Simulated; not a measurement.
In LDA (plane waves, PAW), MoSe₂ in the hexagonal phase (P6_3/mmc; Mo on 2c, Se on 4f) relaxes to a = 3.248 Å, c = 12.742 Å. Mo has 6 nearest neighbours from 2.50 Å (trigonal prismatic); Se has 3 nearest neighbours from 2.50 Å (trigonal pyramidal). Against the elements it lies at -729 meV/atom, with no fitted shifts.

It is gapped at this level: 0.72 eV (indirect). The valence maximum lies at Γ and the conduction minimum on the K–Γ line, 45 % of the way from K (6 equivalent valleys). Electrons at the band edge weigh 0.44, 0.44, 0.64 mₑ (principal values). The hole mass is 0.79, 0.79, 1.4 mₑ (principal values).

An equation-of-state fit gives a bulk modulus of 40.0 GPa. The relaxed-ion elastic constants in GPa are C11 = 196, C12 = 44.9, C13 = 13.2, C33 = 52.5, C44 = 20.6. The elastic constants imply a Debye temperature near 288 K. Perturbation theory gives ε∞ = 16.8 (xx = yy), 8.80 (zz). Letting the ions move raises it to ε0 = 17.3 (xx = yy), 8.96 (zz). Born charges are Mo -1.64, Se +0.82 e. The phonon dispersion is stable (no imaginary branch). Without the LO–TO term the highest mode at Γ lies at 357 cm⁻¹.

Measured, for comparison: gap (eV) 1.09 [bulk 2H; room temperature; as given in Carlos M. O. Bastos, Rafael Besse, Juarez L. F. Da Silva et al., Physical Review Materials (2019), arXiv:1903.08112] against 0.72 (no spin–orbit coupling); a (Å) 3.289 [room temperature; 300 K; as given in arXiv:1605.07067] against 3.248; c (Å) 12.927 [room temperature; 300 K; as given in arXiv:1605.07067] against 12.742. The calculation is for a static lattice.

The LDA relaxation kept the symmetry of its start. No spin polarisation was allowed. A crystal of weakly bound layers computed without a dispersion correction: the cell and the soft elastic constants depend strongly on that. The references are the lowest solids computed at this level, not always the standard phases. Scalar-relativistic: spin–orbit coupling is off unless named, which matters more the heavier the elements.

Potentials: the later of the program's two PAW sets.
